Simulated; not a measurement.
In PBE in a plane-wave PAW code, ZrSe$_{2}$ in the CdI2 type structure (P-3m1) relaxes to a = 3.801 Å, c = 6.892 Å. Zr has 6 nearest neighbours from 2.70 Å (octahedral); Se has 3 nearest neighbours from 2.70 Å (trigonal pyramidal). Against the elements it lies at -1.36 eV/atom, with no fitted shifts.

The Kohn–Sham gap is 0.42 eV (indirect). The valence maximum lies at Γ and the conduction minimum at L (3 equivalent valleys).

Measured, for comparison: gap (eV) 1.18 [fundamental, indirect; temperature not stated; sources disagree; as given in Miłosz Rybak, Tomasz Woźniak, Magdalena Birowska et al., Nanomaterials (2022), arXiv:2210.12074] against 0.42 (no spin–orbit coupling); a (Å) 3.770 [temperature not stated; as given in Torbjörn Björkman, The Journal of Chemical Physics (2014), arXiv:1406.2436] against 3.801; c (Å) 6.122 [temperature not stated; as given in Torbjörn Björkman, The Journal of Chemical Physics (2014), arXiv:1406.2436] against 6.892. The calculation is for a static lattice.

The PBE relaxation kept the symmetry of its start. No spin polarisation was allowed. A crystal of weakly bound layers computed without a dispersion correction: the cell and the soft elastic constants depend strongly on that. The references are the lowest solids computed at this level, not always the standard phases. Spin–orbit coupling is left out wherever it is not named.

Potentials: the later of the program's two PAW sets.
